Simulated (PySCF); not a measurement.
# SOF2 (thionyl fluoride) at PBE0/aug-cc-pVDZ

What is the vertical singlet–triplet gap of SOF2 (thionyl fluoride) at PBE0/aug-cc-pVDZ? Input form: a Python script.

Program for the calculation: PySCF 2.14.0.

1 further run of the same task is left out (set aside as unsound or not needed). Runs told in other sessions of the task aren't counted.

## 1. The structure to begin with

The species is SOF2 (4 atoms), meant as a singlet with charge 0. SMILES: `O=S(F)F`. Geometry: relaxed at PBE0-D4/def2-TZVP.

Bond lengths: O1–S2 1.419 Å, S2–F3 1.588 Å, S2–F4 1.588 Å. Angles: O1–S2–F3 106.5°, O1–S2–F4 106.4°, F3–S2–F4 93.0°.

## 2. The energy at PBE0/aug-cc-pVDZ

input.py

```python
from pyscf import gto, dft

mol = gto.M(
    atom='''
O      1.761981     0.125856    -1.923363
S     -0.285916    -0.805401    -0.464306
F     -2.124808     1.519718     0.000756
F      0.648743    -0.840172     2.386913
''',
    basis='aug-cc-pvdz',
    unit='bohr',
    verbose=4,
    max_memory=1860,
)

calc0 = dft.RKS(mol)
calc0.xc = 'pbe0'
calc0.conv_tol = 1e-10
calc0.grids.level = 5
calc0.kernel()
if not calc0.converged:
    calc0 = calc0.newton().run(calc0.mo_coeff, calc0.mo_occ)

energy = calc0.e_tot
print(f'total energy: {energy:.8f} hartree')
```

Started as:

```
OMP_NUM_THREADS=1 python input.py
```

Log:

```text
PySCF version 2.14.0

[INPUT] num. atoms = 4
[INPUT] num. electrons = 42
[INPUT] charge = 0
[INPUT] spin (= nelec alpha-beta = 2S) = 0
[INPUT] symmetry False subgroup None
[INPUT] Mole.unit = bohr
[INPUT] Symbol           X                Y                Z      unit          X                Y                Z       unit  Magmom
[INPUT]  1 O      0.932400191274   0.066600127058  -1.017799867927 AA    1.761981000000   0.125856000000  -1.923363000000 Bohr   0.0
[INPUT]  2 S     -0.151300231437  -0.426199854852  -0.245700154093 AA   -0.285916000000  -0.805401000000  -0.464306000000 Bohr   0.0
[INPUT]  3 F     -1.124399971181   0.804200132625   0.000400057971 AA   -2.124808000000   1.519718000000   0.000756000000 Bohr   0.0
[INPUT]  4 F      0.343300011344  -0.444599875653   1.263099964049 AA    0.648743000000  -0.840172000000   2.386913000000 Bohr   0.0

nuclear repulsion = 193.929510753603
number of shells = 32
number of NR pGTOs = 155
number of NR cGTOs = 96
basis = aug-cc-pvdz
ecp = {}

******** <class 'pyscf.dft.rks.RKS'> ********
method = RKS
initial guess = minao
damping factor = 0
level_shift factor = 0
DIIS = <class 'pyscf.scf.diis.CDIIS'>
diis_start_cycle = 1
diis_space = 8
diis_damp = 0
SCF conv_tol = 1e-10
SCF conv_tol_grad = None
SCF max_cycles = 50
direct_scf = True
direct_scf_tol = 1e-13
XC library pyscf.dft.libxc version 7.0.0
    S. Lehtola, C. Steigemann, M. J.T. Oliveira, and M. A.L. Marques.,  SoftwareX 7, 1–5 (2018)
XC functionals = pbe0
radial grids:
    Treutler-Ahlrichs [JCP 102, 346 (1995); DOI:10.1063/1.469408] (M4) radial grids

becke partition: Becke, JCP 88, 2547 (1988); DOI:10.1063/1.454033
pruning grids: <function nwchem_prune>
grids dens level: 5
symmetrized grids: False
atomic radii adjust function: <function treutler_atomic_radii_adjust>
small_rho_cutoff = 0
Set gradient conv threshold to 1e-05
Initial guess from minao.
tot grids = 173784
init E= -673.529355344024
  HOMO = -0.34466349870521  LUMO = -0.0619991940626266  gap/eV = 7.69169
cycle= 1 E= -672.523937691303  delta_E= 1.01  |g|= 0.943  |ddm|= 2.27
  HOMO = -0.279659781587262  LUMO = -0.0688468580958634  gap/eV = 5.73651
cycle= 2 E= -671.941477797811  delta_E= 0.582  |g|= 1.95  |ddm|= 1.85
  HOMO = -0.368230974541855  LUMO = -0.0579227221096934  gap/eV = 8.44392
cycle= 3 E= -672.670013294656  delta_E= -0.729  |g|= 0.361  |ddm|= 1.43
  HOMO = -0.356041432496357  LUMO = -0.0507210313769528  gap/eV = 8.30819
cycle= 4 E= -672.693022241263  delta_E= -0.023  |g|= 0.0784  |ddm|= 0.28
  HOMO = -0.355886230522263  LUMO = -0.0486486193905273  gap/eV = 8.36036
cycle= 5 E= -672.694029514725  delta_E= -0.00101  |g|= 0.0133  |ddm|= 0.064
  HOMO = -0.357394734792456  LUMO = -0.0494014942528906  gap/eV = 8.38092
cycle= 6 E= -672.694063725854  delta_E= -3.42e-05  |g|= 0.00221  |ddm|= 0.0101
  HOMO = -0.357066214121878  LUMO = -0.0489636131538989  gap/eV = 8.38390
cycle= 7 E= -672.694064881212  delta_E= -1.16e-06  |g|= 0.000384  |ddm|= 0.00258
  HOMO = -0.35715724980003  LUMO = -0.0490465428097542  gap/eV = 8.38412
cycle= 8 E= -672.694064916012  delta_E= -3.48e-08  |g|= 0.00011  |ddm|= 0.000506
  HOMO = -0.357151187261596  LUMO = -0.0490439446643682  gap/eV = 8.38403
cycle= 9 E= -672.69406491862  delta_E= -2.61e-09  |g|= 1.9e-05  |ddm|= 0.0001
  HOMO = -0.357150861123455  LUMO = -0.0490448120481357  gap/eV = 8.38399
cycle= 10 E= -672.69406491869  delta_E= -7e-11  |g|= 8.11e-06  |ddm|= 2.25e-05
  HOMO = -0.357150678759369  LUMO = -0.0490444041144533  gap/eV = 8.38400
Extra cycle  E= -672.694064918673  delta_E= 1.69e-11  |g|= 1.42e-05  |ddm|= 1.35e-05
converged SCF energy = -672.694064918673
total energy: -672.69406492 hartree
```

It took 14 s on 1 thread of Arm Neoverse V1, shared host; peak memory 0.48 GiB.

## 3. The triplet, same level

input.py

```python
from pyscf import gto, dft

system = gto.M(
    atom=[
    ('O', (0.932400, 0.066600, -1.017800)),
    ('S', (-0.151300, -0.426200, -0.245700)),
    ('F', (-1.124400, 0.804200, 0.000400)),
    ('F', (0.343300, -0.444600, 1.263100)),
],
    basis='aug-cc-pvdz',
    max_memory=1860,
    charge=0,
    verbose=3,
    spin=2,
)

mf = dft.UKS(system)
mf.xc = 'pbe0'
mf.conv_tol = 1e-10
mf.grids.level = 5
mf.kernel()
if not mf.converged:
    mf = mf.newton().run(mf.mo_coeff, mf.mo_occ)

etot = mf.e_tot
print('E = %.10f Eh' % etot)
```

Started as:

```
OMP_NUM_THREADS=1 python input.py
```

Log:

```text
WARN: HOMO -0.061999153638566 >= LUMO -0.344663464701417

WARN: HOMO -0.1810548504413 >= LUMO -0.253297296446751

WARN: HOMO -0.167349595740632 >= LUMO -0.278497573219793

WARN: HOMO -0.158749749018994 >= LUMO -0.258749253270798

WARN: HOMO -0.156169565838971 >= LUMO -0.248455341914049

WARN: HOMO -0.158367462771934 >= LUMO -0.249729892798715

WARN: HOMO -0.157147220661048 >= LUMO -0.248086191722698

WARN: HOMO -0.157263524086416 >= LUMO -0.248420675156992

WARN: HOMO -0.156956901669007 >= LUMO -0.248328662538843

WARN: HOMO -0.156917983154687 >= LUMO -0.248374563100374

WARN: HOMO -0.156912889605895 >= LUMO -0.248379243723543

WARN: HOMO -0.156916658323175 >= LUMO -0.248379328446561

WARN: HOMO -0.15691431553296 >= LUMO -0.248377736506826

WARN: HOMO -0.15691528207828 >= LUMO -0.24837739702163

WARN: HOMO -0.156914719743147 >= LUMO -0.248376957028811

converged SCF energy = -672.493342457656  <S^2> = 2.0103602  2S+1 = 3.0068988
E = -672.4933424577 Eh
```

Wall time 32 s (1 thread of Arm Neoverse V1, shared host); peak memory 0.49 GiB.

## 4. What came out

Level: PBE0/aug-cc-pVDZ.

| quantity | value |
| --- | --- |
| singlet: total energy | -672.69406 Eh |
| singlet: dipole moment | 1.69 D |
| singlet: HOMO energy | -9.72 eV |
| singlet: LUMO energy | -1.33 eV |
| singlet: HOMO–LUMO gap | 8.38 eV |
| triplet: total energy | -672.49334 Eh |
| triplet: dipole moment | 0.96 D |
| triplet: HOMO energy (highest over α and β) | -4.27 eV |
| triplet: ⟨S²⟩ | 2.010 |
| vertical energy of the triplet above the singlet | 5.462 eV |

**Reading.** At this shape the triplet lies 5.46 eV (527 kJ/mol) above the singlet. Mulliken charges (singlet) run from -0.59 on O1 to +1.47 on S2; in a basis this large or diffuse they mean little.
